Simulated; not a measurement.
**The lithium atom (doublet): density functionals in cc-pVQZ**

Aim: run the lithium atom (doublet) with a set of functionals in one basis and compare levels, spin and time.

The runs use an electronic-structure code, Gaussian basis; cc-pVQZ, all electrons in the functionals, frozen cores in the correlation of double hybrids and RPA.

The runs, in order: SPW92, PBE, BLYP, revPBE, r2SCAN, B97M-V, PBE0, B3LYP, r2SCANh, r2SCAN0, BHLYP, CAM-B3LYP, wB97X-V, wB97M-V, HSE06, B2PLYP, PBE-QIDH, RPA-PBE.

6 further runs of the same task are left out: 6 set aside as unsound or not needed.

### Step 1. The atom

A free atom, in its lowest state of this spin that the program finds.

1 atom, charge 0, spin multiplicity 2.

No dispersion term is added; B97M-V, wB97X-V, wB97M-V hold VV10 nonlocal correlation. B3LYP takes the VWN-RPA correlation. HSE06 is the plane-wave form.

### Step 2. SPW92 (unrestricted)

Contents of in.yaml:

```yaml
crystal:
  periodic: [false, false, false]
  atoms:
    - {symbol: Li, position_ang: [0.000000, 0.000000, 0.000000]}
basis:
  gaussian: {orbitals: cc-pVQZ}
magnetization: {spin_polarized: true, initial_magnetization: 1}
hamiltonian: {xc: {name: SPW92}}
```

On the command line:

```bash
$ dft run in.yaml --threads 1 --pin off --events-out ev --progress --plain --max-ram 2393MiB
```

The program printed:

```text
Functional definition: SPW92
  name "SPW92"
  cite "Dirac, Proc. Camb. Phil. Soc. 26, 376 (1930) doi:10.1017/S0305004100016108"
  cite "Slater, Phys. Rev. 81, 385 (1951) doi:10.1103/PhysRev.81.385"
  cite "Perdew & Wang, Phys. Rev. B 45, 13244 (1992) doi:10.1103/PhysRevB.45.13244"
  exchange = slater_x
  correlation = pw_c
158 factors; their error is unknown
mean field evaluation 1: about -199.8118 eV, gradient 8.4e-1 eV
mean field evaluation 2: about -199.8131 eV, gradient 1.8e-1 eV
mean field evaluation 4: about -199.8060 eV, gradient 2.1e-2 eV
mean field evaluation 8: about -199.8060 eV, gradient 8.8e-5 eV
mean field -199.80602527 eV, -7.3427359954 hartree, gradient 8.8e-5 eV, S^2 0.750003; 0 other end points of the search recorded, 0 dependent functions left out
reference -199.80605423 eV, -7.3427370594 hartree; 2, 1 occupied and 53, 54 virtual orbitals, 158 factors
Total energy: -199.80605423 eV, -7.3427370594 hartree
```

Wall time 0.18 s (1 thread of Arm Neoverse V2, shared host).

From the report: ⟨S²⟩ of the determinant 0.750 (pure doublet: 0.75).

### Step 3. PBE (unrestricted)

Edit in.yaml of step 2 so:

```diff
@@ -7,2 +7,3 @@
 magnetization: {spin_polarized: true, initial_magnetization: 1}
-hamiltonian: {xc: {name: SPW92}}
+hamiltonian: {xc: {name: PBE}}
+output: {orbitals: {seedname: orbitals}}
```

Same command.

The program printed:

```text
Functional definition: PBE
  name "PBE"
  cite "Perdew, Burke & Ernzerhof, Phys. Rev. Lett. 77, 3865 (1996) doi:10.1103/PhysRevLett.77.3865"
  parent pbe
  parameter kappa = 0.804
  parameter beta = 0.06672455060314922
  exchange = pbe_x(kappa = kappa, mu = beta*pi^2/3)
  correlation = pbe_c(beta = beta)
158 factors; their error is unknown
mean field evaluation 1: about -203.0349 eV, gradient 3.7e-1 eV
mean field evaluation 2: about -203.0356 eV, gradient 2.4e-2 eV
mean field evaluation 4: about -203.0284 eV, gradient 3.1e-3 eV
mean field evaluation 8: about -203.0284 eV, gradient 9.7e-6 eV
mean field -203.02837115 eV, -7.4611550224 hartree, gradient 9.7e-6 eV, S^2 0.750001; 0 other end points of the search recorded, 0 dependent functions left out
reference -203.02840934 eV, -7.4611564256 hartree; 2, 1 occupied and 53, 54 virtual orbitals, 158 factors
Total energy: -203.02840934 eV, -7.4611564256 hartree
```

It took 0.36 s on 1 thread of Arm Neoverse V2, shared host.

From the report: ⟨S²⟩ of the determinant 0.750 (pure doublet: 0.75).

### Step 4. BLYP (unrestricted)

Edit in.yaml of step 3 so:

```diff
@@ -7,3 +7,2 @@
 magnetization: {spin_polarized: true, initial_magnetization: 1}
-hamiltonian: {xc: {name: PBE}}
-output: {orbitals: {seedname: orbitals}}
+hamiltonian: {xc: {name: BLYP}}
```

Same command.

The program printed:

```text
Functional definition: BLYP
  name "BLYP"
  cite "Becke, Phys. Rev. A 38, 3098 (1988) doi:10.1103/PhysRevA.38.3098"
  cite "Lee, Yang & Parr, Phys. Rev. B 37, 785 (1988) doi:10.1103/PhysRevB.37.785"
  parameter beta = 0.0042
  parameter a = 0.04918
  parameter b = 0.132
  parameter c = 0.2533
  parameter d = 0.349
  exchange = b88_x(beta = beta)
  correlation = lyp_c(a = a, b = b, c = c, d = d)
158 factors; their error is unknown
mean field evaluation 1: about -203.5868 eV, gradient 3.1e-1 eV
mean field evaluation 2: about -203.5874 eV, gradient 4.7e-2 eV
mean field evaluation 4: about -203.5801 eV, gradient 7.1e-3 eV
mean field evaluation 8: about -203.5801 eV, gradient 1.7e-5 eV
mean field -203.58014237 eV, -7.4814322404 hartree, gradient 1.7e-5 eV, S^2 0.750004; 0 other end points of the search recorded, 0 dependent functions left out
reference -203.58037561 eV, -7.4814408119 hartree; 2, 1 occupied and 53, 54 virtual orbitals, 158 factors
Total energy: -203.58037561 eV, -7.4814408119 hartree
```

Wall time 0.45 s (1 thread of Arm Neoverse V2, shared host).

From the report: ⟨S²⟩ of the determinant 0.750 (pure doublet: 0.75).

### Step 5. revPBE (unrestricted)

Edit in.yaml of step 4 so:

```diff
@@ -7,2 +7,2 @@
 magnetization: {spin_polarized: true, initial_magnetization: 1}
-hamiltonian: {xc: {name: BLYP}}
+hamiltonian: {xc: {name: revPBE}}
```

The command is unchanged.

The program printed:

```text
Functional definition: revPBE
  name "revPBE"
  cite "Zhang & Yang, Phys. Rev. Lett. 80, 890 (1998) doi:10.1103/PhysRevLett.80.890"
  cite "Perdew, Burke & Ernzerhof, Phys. Rev. Lett. 77, 3865 (1996) doi:10.1103/PhysRevLett.77.3865"
  parameter kappa = 1.245
  parameter beta = 0.06672455060314922
  exchange = pbe_x(kappa = kappa, mu = beta*pi^2/3)
  correlation = pbe_c(beta = beta)
158 factors; their error is unknown
mean field evaluation 1: about -203.7083 eV, gradient 4.1e-1 eV
mean field evaluation 2: about -203.7096 eV, gradient 3.8e-2 eV
mean field evaluation 4: about -203.7024 eV, gradient 4.5e-3 eV
mean field evaluation 8: about -203.7024 eV, gradient 1.7e-5 eV
mean field -203.70242162 eV, -7.4859259202 hartree, gradient 1.7e-5 eV, S^2 0.750001; 0 other end points of the search recorded, 0 dependent functions left out
reference -203.70246956 eV, -7.4859276819 hartree; 2, 1 occupied and 53, 54 virtual orbitals, 158 factors
Total energy: -203.70246956 eV, -7.4859276819 hartree
```

Wall time 0.39 s (1 thread of Arm Neoverse V2, shared host).

From the report: ⟨S²⟩ of the determinant 0.750 (pure doublet: 0.75).

### Step 6. r2SCAN (unrestricted)

Edit in.yaml of step 5 so:

```diff
@@ -7,2 +7,2 @@
 magnetization: {spin_polarized: true, initial_magnetization: 1}
-hamiltonian: {xc: {name: revPBE}}
+hamiltonian: {xc: {name: r2SCAN}}
```

Launched as before.

The program printed:

```text
Functional definition: r2SCAN
  name "r2SCAN"
  cite "Furness, Kaplan, Ning, Perdew & Sun, J. Phys. Chem. Lett. 11, 8208 (2020) doi:10.1021/acs.jpclett.0c02405"
  cite "Furness, Kaplan, Ning, Perdew & Sun, J. Phys. Chem. Lett. 11, 9248 (2020) doi:10.1021/acs.jpclett.0c03077"
  parent r2scan
  parameter k0 = 0.174
  parameter k1 = 0.065
  parameter a1 = 4.9479
  exchange = r2scan_x(k0 = k0, k1 = k1, a1 = a1)
  correlation = r2scan_c
158 factors; their error is unknown
mean field evaluation 1: about -203.5286 eV, gradient 3.5e-1 eV
mean field evaluation 2: about -203.5302 eV, gradient 5.0e-2 eV
mean field evaluation 4: about -203.5223 eV, gradient 8.3e-3 eV
mean field evaluation 8: about -203.5223 eV, gradient 9.8e-6 eV
mean field -203.52227903 eV, -7.4793058020 hartree, gradient 9.0e-5 eV, S^2 0.750015; 0 other end points of the search recorded, 0 dependent functions left out
reference -203.52230815 eV, -7.4793068720 hartree; 2, 1 occupied and 53, 54 virtual orbitals, 158 factors
Total energy: -203.52230815 eV, -7.4793068720 hartree
```

It took 1.7 s on 1 thread of Arm Neoverse V2, shared host.

From the report: ⟨S²⟩ of the determinant 0.750 (pure doublet: 0.75).

### Step 7. B97M-V (unrestricted)

Edit in.yaml of step 6 so:

```diff
@@ -7,2 +7,2 @@
 magnetization: {spin_polarized: true, initial_magnetization: 1}
-hamiltonian: {xc: {name: r2SCAN}}
+hamiltonian: {xc: {name: B97M-V}}
```

Launched as before.

The program printed, shortened:

```text
Functional definition: B97M-V
  name "B97M-V"
  cite "Mardirossian & Head-Gordon, J. Chem. Phys. 142, 074111 (2015) doi:10.1063/1.4907719"
  cite "Becke, J. Chem. Phys. 107, 8554 (1997) doi:10.1063/1.475007"
  cite "Vydrov & Van Voorhis, J. Chem. Phys. 133, 244103 (2010) doi:10.1063/1.3521275"
  # Of w^i u^j: cxij and so on, Table III.
[...]
  gx(w, u) = cx00 + cx01*u + cx02*u^2 + (cx10 + cx11*u)*w
  gss(w, u) = css00 + css02*u^2 + css10*w + (css32*w^3 + css42*w^4)*u^2
  gos(w, u) = cos00 + cos01*u + cos03*u^3 + cos10*w + cos32*w^3*u^2
[...]
      + integral(e_c_pw_mod_opposite_spin*gos(b97_w_opposite, b97_u_opposite)) + vv10(b, c)
158 factors; their error is unknown
[...]
mean field -204.32768723 eV, -7.5089040073 hartree, gradient 6.2e-6 eV, S^2 0.750089; 0 other end points of the search recorded, 0 dependent functions left out
reference -204.32773630 eV, -7.5089058107 hartree; 2, 1 occupied and 53, 54 virtual orbitals, 158 factors
Total energy: -204.32773630 eV, -7.5089058107 hartree
```

Wall time 2 s (1 thread of Arm Neoverse V2, shared host).

From the report: ⟨S²⟩ of the determinant 0.750 (pure doublet: 0.75).

### Step 8. PBE0 (unrestricted)

Edit in.yaml of step 7 so:

```diff
@@ -7,2 +7,3 @@
 magnetization: {spin_polarized: true, initial_magnetization: 1}
-hamiltonian: {xc: {name: B97M-V}}
+hamiltonian: {xc: {name: PBE0}}
+output: {orbitals: {seedname: orbitals}}
```

Same command.

The program printed:

```text
Functional definition: PBE0
  name "PBE0"
  cite "Adamo & Barone, J. Chem. Phys. 110, 6158 (1999) doi:10.1063/1.478522"
  cite "Perdew, Burke & Ernzerhof, Phys. Rev. Lett. 77, 3865 (1996) doi:10.1103/PhysRevLett.77.3865"
  parent pbe
  parameter a = 0.25
  parameter kappa = 0.804
  parameter beta = 0.06672455060314922
  exchange = (1 - a)*pbe_x(kappa = kappa, mu = beta*pi^2/3) + a*exact_x
  correlation = pbe_c(beta = beta)
158 factors; their error is unknown
mean field evaluation 1: about -203.1789 eV, gradient 4.1e-1 eV
mean field evaluation 2: about -203.1849 eV, gradient 1.0e-1 eV
mean field evaluation 4: about -203.1789 eV, gradient 1.9e-2 eV
mean field evaluation 8: about -203.1789 eV, gradient 6.4e-6 eV
mean field -203.17891074 eV, -7.4666872500 hartree, gradient 8.4e-6 eV, S^2 0.750001; 0 other end points of the search recorded, 0 dependent functions left out
reference -203.17893981 eV, -7.4666883185 hartree; 2, 1 occupied and 53, 54 virtual orbitals, 158 factors
Total energy: -203.17893981 eV, -7.4666883185 hartree
```

It took 0.39 s on 1 thread of Arm Neoverse V2, shared host.

From the report: ⟨S²⟩ of the determinant 0.750 (pure doublet: 0.75).

### Step 9. B3LYP (unrestricted)

Edit in.yaml of step 8 so:

```diff
@@ -7,3 +7,2 @@
 magnetization: {spin_polarized: true, initial_magnetization: 1}
-hamiltonian: {xc: {name: PBE0}}
-output: {orbitals: {seedname: orbitals}}
+hamiltonian: {xc: {name: B3LYP}}
```

The command is unchanged.

The program printed:

```text
Functional definition: B3LYP
  name "B3LYP"
  cite "Stephens, Devlin, Chabalowski & Frisch, J. Phys. Chem. 98, 11623 (1994) doi:10.1021/j100096a001"
  cite "Becke, Phys. Rev. A 38, 3098 (1988) doi:10.1103/PhysRevA.38.3098"
  cite "Lee, Yang & Parr, Phys. Rev. B 37, 785 (1988) doi:10.1103/PhysRevB.37.785"
  cite "Vosko, Wilk & Nusair, Can. J. Phys. 58, 1200 (1980) doi:10.1139/p80-159"
  parameter a0 = 0.2
  parameter ax = 0.72
  parameter ac = 0.81
  exchange = (1 - a0 - ax)*slater_x + ax*b88_x + a0*exact_x
  correlation = (1 - ac)*vwn_rpa_c + ac*lyp_c
158 factors; their error is unknown
mean field evaluation 1: about -203.8770 eV, gradient 3.3e-1 eV
mean field evaluation 2: about -203.8801 eV, gradient 5.8e-2 eV
mean field evaluation 4: about -203.8736 eV, gradient 3.5e-3 eV
mean field evaluation 8: about -203.8736 eV, gradient 1.6e-5 eV
mean field -203.87356618 eV, -7.4922153666 hartree, gradient 1.6e-5 eV, S^2 0.750007; 0 other end points of the search recorded, 0 dependent functions left out
reference -203.87374246 eV, -7.4922218449 hartree; 2, 1 occupied and 53, 54 virtual orbitals, 158 factors
Total energy: -203.87374246 eV, -7.4922218449 hartree
```

Run time: 0.45 s. Hardware: 1 thread of Arm Neoverse V2, shared host.

From the report: ⟨S²⟩ of the determinant 0.750 (pure doublet: 0.75).

### Step 10. r2SCANh (unrestricted)

Edit in.yaml of step 9 so:

```diff
@@ -7,2 +7,2 @@
 magnetization: {spin_polarized: true, initial_magnetization: 1}
-hamiltonian: {xc: {name: B3LYP}}
+hamiltonian: {xc: {name: r2SCANh}}
```

Same command.

The program printed:

```text
Functional definition: r2SCANh
  name "r2SCANh"
  cite "Bursch, Neugebauer, Ehlert & Grimme, J. Chem. Phys. 156, 134105 (2022) doi:10.1063/5.0086040"
  cite "Furness, Kaplan, Ning, Perdew & Sun, J. Phys. Chem. Lett. 11, 8208 (2020) doi:10.1021/acs.jpclett.0c02405"
  cite "Furness, Kaplan, Ning, Perdew & Sun, J. Phys. Chem. Lett. 11, 9248 (2020) doi:10.1021/acs.jpclett.0c03077"
  parent r2scan
  parameter a = 0.1
  parameter k0 = 0.174
  parameter k1 = 0.065
  parameter a1 = 4.9479
  exchange = (1 - a)*r2scan_x(k0 = k0, k1 = k1, a1 = a1) + a*exact_x
  correlation = r2scan_c
158 factors; their error is unknown
mean field evaluation 1: about -203.5230 eV, gradient 3.8e-1 eV
mean field evaluation 2: about -203.5264 eV, gradient 6.8e-2 eV
mean field evaluation 4: about -203.5189 eV, gradient 6.3e-3 eV
mean field evaluation 8: about -203.5189 eV, gradient 3.1e-5 eV
mean field -203.51891762 eV, -7.4791822725 hartree, gradient 5.8e-6 eV, S^2 0.750016; 0 other end points of the search recorded, 0 dependent functions left out
reference -203.51894406 eV, -7.4791832440 hartree; 2, 1 occupied and 53, 54 virtual orbitals, 158 factors
Total energy: -203.51894406 eV, -7.4791832440 hartree
```

Wall time 0.81 s (1 thread of Arm Neoverse V2, shared host).

From the report: ⟨S²⟩ of the determinant 0.750 (pure doublet: 0.75).

[end of part 1 of 2]
